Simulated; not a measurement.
According to plane-wave PAW LDA, Rb in the bcc (W type) structure (Im-3m) relaxes to a = 5.371 Å.

Electronic character: metallic (no gap).

The bulk modulus is 3.6 GPa. The relaxed-ion elastic constants in GPa are C11 = 3.9, C12 = 3.4, C44 = 2.4. The elastic constants imply a Debye temperature near 58.6 K.

Measured, for comparison: a (Å) 5.576 [static lattice; 0 K; as given in Gábor I. Csonka, John P. Perdew, Adrienn Ruzsinszky et al., Physical Review B (2009), arXiv:0903.4037] against 5.371; B₀ (GPa) 2.9 [static lattice; 0 K; sources disagree; as given in H. Levämäki, M. P. J. Punkkinen, K. Kokko et al., Physical Review B (2014), arXiv:1402.3671] against 3.6; C11 (GPa) 3.4 [temperature not stated; as given in arXiv:1601.06701] against 3.9. The calculation is for a static lattice.

The cell was relaxed with LDA under the symmetry of its start. As this level gives no gap, shear constants depend on the k-mesh and smearing (Fermi–Dirac, 0.1 eV here). Spin–orbit coupling is left out wherever it is not named.

Potentials: the later of the program's two PAW sets.
